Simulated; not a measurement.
BaS (rock salt, Fm-3m), the unnamed program at the PBE level (PAW), all energies at zero smearing, with the estimated change up to a 700 eV cutoff added, with one set of potentials and settings (totals compare only within such a set). Cell of 2 atoms (1 Ba, 1 S): -6855.865 eV.

```csv
element,reference phase,E (eV/atom)
Ba,"Im-3m, 1 atoms in the cell",-5949.5401
S,"Fddd, 32 atoms in the cell",-902.0599
```

Formation energy per atom, worked out: (-6855.865 − 1×(-5949.5401) − 1×(-902.0599))/2 = -2.132 eV/atom (-206 kJ per mol of atoms), at 0 K, without zero-point energy or fitted corrections.

Measured, for comparison: ΔH_f (eV/atom) -2.38 [room temperature; 298 K; as given in Yubo Zhang, Daniil A. Kitchaev, Julia Yang et al., npj Computational Materials (2018), doi:10.1038/s41524-018-0065-z] against -2.13. The calculation is for a static lattice.

Symmetry was held in the PBE relaxation. The references are the lowest solids computed at this level, not always the standard phases. Scalar-relativistic: spin–orbit coupling is off unless named, which matters more the heavier the elements.

Potentials: the later of the program's two PAW sets.
